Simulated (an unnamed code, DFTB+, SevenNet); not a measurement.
Ladder of methods for the transverse phonon frequency at L of fcc Cu

Reference value: 114 cm⁻¹ (measured, temperature not stated, no zero-point or thermal correction, sources range from 112 to 114; as tabulated in Savrasov and Savrasov (1996), arXiv:cond-mat/9604124).

```csv
level (code),value (cm⁻¹),cell (Å³/atom),difference (%)
GFN1-xTB (DFTB+),77,13.63,-32
SevenNet-l3i5 (SevenNet),112,11.79,-1.8
LDA (unnamed code),124,10.89,+8.8
PBE (unnamed code),113,11.95,-0.9
r²SCAN (unnamed code),119,11.44,+4.4
```

Nearest, and too close to rank with a margin of 3.0 % (twice that across the reference) picked here for doubts on the reference and the settings, and for temperature and zero-point motion: PBE (-0.9 %), SevenNet-l3i5 (-1.8 %), r²SCAN (+4.4 %). GFN1-xTB (-32 %) misses by most. Within 10 %: SevenNet-l3i5, LDA, PBE, r²SCAN.

The measured value isn't corrected to a static lattice, so vibrations enter the comparison.  GFN1-xTB: the method was fitted mainly to molecules. Each level is taken at its own relaxed cell. Cutoffs differ between the levels. The unnamed code's density-functional and Hartree–Fock values are scalar-relativistic unless marked +SOC, with PAW data made under PBE.

Machine-learned potentials (SevenNet-l3i5) are trained on DFT data, which may include these solids.

Differences are worked out from the printed values.

The unnamed code is a program for electronic structure.
